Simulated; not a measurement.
Property card for CaS

CaS:
```yaml
crystal:
  lattice:
    - [0.00000, 2.84932, 2.84932]
    - [2.84932, 0.00000, 2.84932]
    - [2.84932, 2.84932, 0.00000]
  atoms:
    - { symbol: Ca, position: [0.00000, 0.00000, 0.00000] }
    - { symbol: S, position: [0.50000, 0.50000, 0.50000] }
```

Space group Fm-3m (No. 225), rock salt; conventional cell a = 5.699 Å, b = 5.699 Å, c = 5.699 Å, α = 90.00°, β = 90.00°, γ = 90.00°.

Method: the unnamed program at the HSE06 level (PAW). Structure relaxed to zero pressure with the same functional. Other levels are named where they apply.

**Cell and energy**

```
Quantity             Result
---------------  ----------
Volume per atom    23.13 Å³
Density          2.59 g/cm³
```

**Electronic structure**

```
Property                                                        Value
----------------------------------------  ---------------------------
Band gap                                           3.41 eV (indirect)
Valence-band maximum                                             at Γ
Conduction-band minimum                   at X (3 equivalent valleys)
Smallest direct gap on the standard path                      4.32 eV
```

**Mechanics**

```
Property                              Result
----------------------------------  --------
Bulk modulus (Birch–Murnaghan fit)  60.1 GPa
Pressure derivative B′                   4.1
```

**Charges**

```
Quantity                     Value
-------------  -------------------
Bader charges  Ca +1.53, S -1.53 e
```

Measured values beside these (the calculation is for a static lattice, so differences also hold thermal and zero-point effects unless the basis says static lattice):

| quantity | measured | HSE06 | basis and source |
|---|---|---|---|
| gap (eV) | 4.43 | 3.41 | temperature not stated; as given in David Waroquiers, Aurélien Lherbier, Anna Miglio et al., Physical Review B (2013), arXiv:1302.6756 |
| a (Å) | 5.689 | 5.699 | room temperature; as given in M J Lucero, T M Henderson, G E Scuseria, Journal of Physics Condensed Matter (2012), arXiv:1111.4515 |
| B₀ (GPa) | 64.0 | 60.1 | temperature not stated; as given in S. C. Rakesh Roshan, N. Yedukondalu, Rajmohan Muthaiah et al., ACS Applied Energy Materials (2021), arXiv:2110.13857 |

The HSE06 relaxation kept the symmetry of its start. The hybrid was solved on a coarse mesh, the path and, where they were found, the r²SCAN edge points; its band edges are the extreme levels among these.

Potentials: the later of the program's two PAW sets.
